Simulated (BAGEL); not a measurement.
# NEVPT2(7,5)/6-31G(d) (density fitting with cc-pvqz-jkfit, spherical functions) run of OH (SMILES [OH])

Aim: the vertical electron affinity of OH at NEVPT2(7,5)/6-31G* (density fitting with cc-pvqz-jkfit, spherical functions), from 2 runs. 

Program for the calculation: BAGEL 1.2.2.

2 further runs of the same task are left out: 2 set aside as unsound or not needed.

**Experimental background.**

The best established values for the free radical concern the A ²Σ⁺–X ²Π transition. Comb-referenced laser-induced fluorescence on a cold molecular beam puts the v = 0 origin of A at 971954529.2 MHz for ¹⁶OH and at 973940524.8 MHz for ¹⁶OD, the latter with errors of 0.021 and 0.062 MHz [1]. These are origins of an effective Hamiltonian written in N². The stretch is softer in A than in X, so zero-point energy lowers the origin by roughly 280 cm⁻¹ in OH and 200 cm⁻¹ in OD relative to the difference between the potential minima.

For OD, a fit to earlier term values gives 32528.873 cm⁻¹, counted from the lowest X level [2]. This is about 42 cm⁻¹ above the beam value because the zero of energy differs.

The rotational constants of A (v = 0) are 508601.5809 ± 0.0053 MHz for OH and 271124.841 ± 0.013 MHz for OD [1]. For X (v = 0), a global fit from earlier work gives 555661.4693 and 296158.6891 MHz [1], while another set based on earlier data has 18.5504 and 9.8831 cm⁻¹ [2]. The two OH values differ by about 0.016 cm⁻¹, probably through the form of the Hamiltonian. The spin-orbit constant of X in OH, also from earlier data, is −139.0746 cm⁻¹ [2].

Hyperfine constants of A (v = 0) come from fits that join the beam lines to earlier splittings. For the proton, b_F is 772.077 ± 0.026 MHz and c is 161.732 ± 0.068 MHz; for the deuteron they are 118.468 ± 0.020 and 24.863 ± 0.056 MHz, with eQq₀ = 0.277 ± 0.026 MHz [1]. The ratios of H to D, near 6.5, are those expected from the nuclear moments.

The D ²Σ⁻ state was measured by vacuum-ultraviolet Fourier-transform absorption in discharges through water vapour and helium. Counted from the lowest X level, its v = 0 and v = 1 origins are 81798.3457 ± 0.0084 and 84361.745 ± 0.033 cm⁻¹ in OH, and 81904.8700 ± 0.0092 and 83813.5024 ± 0.0059 cm⁻¹ in OD [2]. The vibrational intervals are thus 2563.40 and 1908.63 cm⁻¹. In OD, B is 8.22893 ± 0.00045 cm⁻¹ for v = 0 and 8.0568 ± 0.0059 cm⁻¹ for v = 1 [2].

Matrix values are less direct. The OH stretch lies at 3548.5 cm⁻¹ in irradiated, carbon-doped solid argon at 10 K [4]. A harmonic frequency for the free radical should be roughly 190 cm⁻¹ higher, mostly through anharmonicity, with some 20 cm⁻¹ due to the matrix. In solid neon at 7 K, OH from photolysed trace water shows sharp lines at 308 and 283 nm [3], which match the 0–0 and 1–0 bands of A–X.

The most doubtful value for structural comparison is B = 15.201 ± 0.014 cm⁻¹ for D (v = 0) in OH, a locally perturbed level fitted with higher-order terms [2]. It is about two per cent below what mass scaling from OD gives.

Sources

[1] "Precision spectra of $A\, ^2\Sigma^+,v'=0 \leftarrow X\, ^2\Pi_{3/2},v''=0,J''=3/2$ transitions in $^{16}$OH and $^{16}$OD" (2018, arXiv:1805.10194)
[2] "High-resolution one-photon absorption spectroscopy of the $D\,{}^2\Sigma^- \leftarrow X\,{}^2\Pi$ system of radical OH and OD" (2017, arXiv:1709.02509)
[3] "Can neutral and ionized PAHs be carriers of the UV extinction bump and the diffuse interstellar bands?" (2011, arXiv:1108.2972)
[4] "Laboratory experiments on the low temperature formation of carbonaceous grains in the ISM" (2017, arXiv:1710.08445)

This is context; the session makes no direct comparison.

### 1 Starting point

The species is OH (2 atoms), meant as a doublet with charge 0. As SMILES, `[OH]`. The coordinates come from a GFN2-xTB relaxation.

Bond lengths: O1–H2 0.963 Å.

### 2 A single-point energy at NEVPT2(7,5)/6-31G(d) (density fitting with cc-pvqz-jkfit, spherical functions)

Input file input.json:

```json
{ "bagel": [

{
  "title": "molecule",
  "basis": "6-31gs.json",
  "df_basis": "cc-pvqz-jkfit",
  "angstrom": true,
  "geometry": [
    { "atom": "O", "xyz": [    0.411770,   -0.131830,    0.212430 ] },
    { "atom": "H", "xyz": [   -0.411770,    0.131830,   -0.212430 ] }
  ]
},
{
  "title": "hf",
  "charge": 1
},
{
  "title": "casscf",
  "nstate": 1,
  "nact": 5,
  "nclosed": 1,
  "charge": 0,
  "nspin": 1,
  "maxiter": 200,
  "natocc": true
},
{
  "title": "nevpt2",
  "nstate": 1,
  "nact": 5,
  "nclosed": 1,
  "charge": 0,
  "nspin": 1,
  "maxiter": 200,
  "natocc": true,
  "ncore": 1
},
{
  "title": "print",
  "file": "orbitals.molden",
  "orbitals": true
}

]}
```

The basis set 6-31G* is read from a file made from the Basis Set Exchange's data (not shown).

On the command line:

```bash
$ BAGEL_NUM_THREADS=1 BAGEL input.json > input.out
```

The log of the run:

```text
* using 1 threads per process

  ===============================================================
  ===============================================================

  *** Geometry ***

  { "atom" : "O", "xyz" : [      0.778133,     -0.249123,      0.401435 ] },
  { "atom" : "H", "xyz" : [     -0.778133,      0.249123,     -0.401435 ] },

  Number of auxiliary basis functions:      157

  Since a DF basis is specified, we compute 2- and 3-index integrals:
    o Being stored without compression. Storage requirement is 0.000 GB

  Number of basis functions:       16
  Number of electrons      :        9

    * METHOD: MOLECULE                             0.01

  *** RHF ***

  === Nuclear Repulsion ===
     4.3940076171

      * DIIS with orbital gradients will be used.

  === RHF iteration (6-31gs.json) ===
      0        -74.79639574          0.03432757           0.00
      1        -74.82541592          0.00743958           0.00
      2        -74.82679870          0.00135015           0.00
      3        -74.82686608          0.00022609           0.00
      4        -74.82686779          0.00001693           0.00
      5        -74.82686780          0.00000237           0.00
      6        -74.82686780          0.00000046           0.00
      7        -74.82686780          0.00000006           0.00
      8        -74.82686780          0.00000001           0.00
    * SCF iteration converged.

    * Permanent dipole moment:
           (    0.698451,    -0.223612,     0.360327) a.u.

    * METHOD: HF                                   0.02

  ---------------------------
      CASSCF calculation
  ---------------------------

    * nstate   :      1
    * nclosed  :      1
    * nact     :      5
    * nvirt    :     10
  === CASSCF iteration (6-31gs.json) ===

    * Using the second-order algorithm

      0  0       -75.36038485     6.64e-02      0.00

      1  0       -75.39946264     5.07e-03      0.01

      2  0       -75.40227978     1.85e-03      0.01

      3  0       -75.40231817     5.55e-04      0.01

      4  0       -75.40232067     1.60e-04      0.01

      5  0       -75.40232086     4.58e-05      0.01

      6  0       -75.40232087     1.32e-05      0.01

      7  0       -75.40232088     3.82e-06      0.01

      8  0       -75.40232088     1.12e-06      0.01

      9  0       -75.40232088     3.32e-07      0.01

     10  0       -75.40232088     9.93e-08      0.01

     11  0       -75.40232088     3.01e-08      0.01

     12  0       -75.40232088     9.27e-09      0.01

    * Second-order optimization converged. *

     guess   0:   closed 111..                open ...1.

  === FCI iteration ===

      0  0       -75.37683797     3.25e-02      0.00
      1  0       -75.40168568     5.23e-03      0.00
      2  0       -75.40229170     9.33e-04      0.00
      3  0       -75.40231974     1.84e-04      0.00
      4  0       -75.40232087     1.75e-05      0.00
      5  0       -75.40232088     1.93e-06      0.00
      6  0       -75.40232088     3.04e-07      0.00
      7  0       -75.40232088     3.47e-08      0.00
      8  0 *     -75.40232088     5.22e-11      0.00

     * ci vector, state   0, <S^2> = 0.7500
       222a.     0.9935186348
       22.a2     0.1034851587

    * METHOD: CASSCF                               0.12

    * freezing 1 orbital

  === DF-NEVPT2 calculation ===

    * 3-index integral transformation done
    * assembly done

      NEVPT2 correlation energy:   -0.1106375648      0.00

          (+0)      0.0000000000
          (+0)'     0.0000000000
          (+1)      0.0000000000
          (+1)'     0.0000000000
          (+2)      0.0000000000
          (-1)      0.0000000000
          (-1)'    -0.0454254952
          (-2)     -0.0652120696

      NEVPT2 total energy:        -75.5129584404

    * METHOD: NEVPT2                               0.05

    * METHOD: PRINT                                0.00

  ===============================================================
```

Run time: 0.39 s. Hardware: 1 thread of Arm Neoverse V1, shared host; peak memory 0.14 GiB.

### 3 The singlet anion at the same level

Input file calc.json:

```json
{ "bagel": [

{
  "title": "molecule",
  "basis": "6-31gs.json",
  "df_basis": "cc-pvqz-jkfit",
  "angstrom": true,
  "geometry": [
    { "atom": "O", "xyz": [    0.411770,   -0.131830,    0.212430 ] },
    { "atom": "H", "xyz": [   -0.411770,    0.131830,   -0.212430 ] }
  ]
},
{
  "title": "hf",
  "charge": -1
},
{
  "title": "casscf",
  "nstate": 1,
  "nact": 5,
  "nclosed": 1,
  "charge": -1,
  "maxiter": 200,
  "natocc": true
},
{
  "title": "nevpt2",
  "nstate": 1,
  "nact": 5,
  "nclosed": 1,
  "charge": -1,
  "maxiter": 200,
  "natocc": true,
  "ncore": 1
},
{
  "title": "print",
  "file": "orbitals.molden",
  "orbitals": true
}

]}
```

The basis set 6-31G* is read from a file made from the Basis Set Exchange's data (not shown).

On the command line:

```bash
$ BAGEL_NUM_THREADS=1 BAGEL calc.json > calc.out
```

The log of the run:

```text
* using 1 threads per process

  ===============================================================
  ===============================================================

  *** Geometry ***

  { "atom" : "O", "xyz" : [      0.778133,     -0.249123,      0.401435 ] },
  { "atom" : "H", "xyz" : [     -0.778133,      0.249123,     -0.401435 ] },

  Number of auxiliary basis functions:      157

  Since a DF basis is specified, we compute 2- and 3-index integrals:
    o Being stored without compression. Storage requirement is 0.000 GB

  Number of basis functions:       16
  Number of electrons      :        9

    * METHOD: MOLECULE                             0.01

  *** RHF ***

  === Nuclear Repulsion ===
     4.3940076171

      * DIIS with orbital gradients will be used.

  === RHF iteration (6-31gs.json) ===
      0        -75.08320980          0.10121013           0.00
      1        -75.23651811          0.05740798           0.00
      2        -75.32389161          0.00385868           0.00
      3        -75.32429643          0.00058392           0.00
      4        -75.32431503          0.00014311           0.00
      5        -75.32431650          0.00001813           0.00
      6        -75.32431653          0.00000251           0.00
      7        -75.32431653          0.00000036           0.00
      8        -75.32431653          0.00000007           0.00
      9        -75.32431653          0.00000003           0.00
     10        -75.32431653          0.00000000           0.00
    * SCF iteration converged.

    * Permanent dipole moment:
           (    0.485623,    -0.155474,     0.250530) a.u.

    * METHOD: HF                                   0.02

  ---------------------------
      CASSCF calculation
  ---------------------------

    * nstate   :      1
    * nclosed  :      1
    * nact     :      5
    * nvirt    :     10
  === CASSCF iteration (6-31gs.json) ===

    * Using the second-order algorithm

      0  0       -75.33053663     5.35e-03      0.00

      1  0       -75.34620102     6.41e-03      0.01

      2  0       -75.34834893     1.30e-03      0.01

      3  0       -75.34838890     1.42e-04      0.01

      4  0       -75.34839011     3.11e-05      0.01

      5  0       -75.34839020     1.80e-05      0.01

      6  0       -75.34839021     9.32e-06      0.01

      7  0       -75.34839021     4.38e-06      0.01

      8  0       -75.34839021     1.97e-06      0.01

      9  0       -75.34839021     8.65e-07      0.01

     10  0       -75.34839021     3.76e-07      0.01

     11  0       -75.34839021     1.62e-07      0.01

     12  0       -75.34839021     6.96e-08      0.01

     13  0       -75.34839021     2.98e-08      0.01

     14  0       -75.34839021     1.27e-08      0.01

     15  0       -75.34839021     5.48e-09      0.01

    * Second-order optimization converged. *

     guess   0:   closed 1111.                open .....

  === FCI iteration ===

      0  0       -75.32405779     4.28e-02      0.00
      1  0       -75.34788073     6.46e-03      0.00
      2  0       -75.34838349     5.88e-04      0.00
      3  0       -75.34838999     1.09e-04      0.00
      4  0       -75.34839021     1.79e-05      0.00
      5  0       -75.34839021     1.20e-06      0.00
      6  0 *     -75.34839021     6.88e-15      0.00

     * ci vector, state   0, <S^2> = -0.0000
       2222.     0.9932717306
       222.2    -0.1125279869

    * METHOD: CASSCF                               0.12

    * freezing 1 orbital

  === DF-NEVPT2 calculation ===

    * 3-index integral transformation done
    * assembly done

      NEVPT2 correlation energy:   -0.1458744822      0.00

          (+0)      0.0000000000
          (+0)'     0.0000000000
          (+1)      0.0000000000
          (+1)'     0.0000000000
          (+2)      0.0000000000
          (-1)      0.0000000000
          (-1)'    -0.0416022018
          (-2)     -0.1042722804

      NEVPT2 total energy:        -75.4942646939

    * METHOD: NEVPT2                               0.05

    * METHOD: PRINT                                0.00

  ===============================================================
```

Wall time 0.37 s (1 thread of Arm Neoverse V1, shared host); peak memory 0.14 GiB.

### 4 What came out


| quantity | value |
| --- | --- |
| doublet OH: total energy | -75.51296 Eh |
| singlet anion: total energy | -75.49426 Eh |
| vertical electron affinity (to the singlet anion) | -0.509 eV |

**Reading.** The anion lies 0.51 eV (49.1 kJ/mol) above the neutral: the electron isn't bound at this level, and such a value depends on the basis. Without diffuse functions anions come out too high.
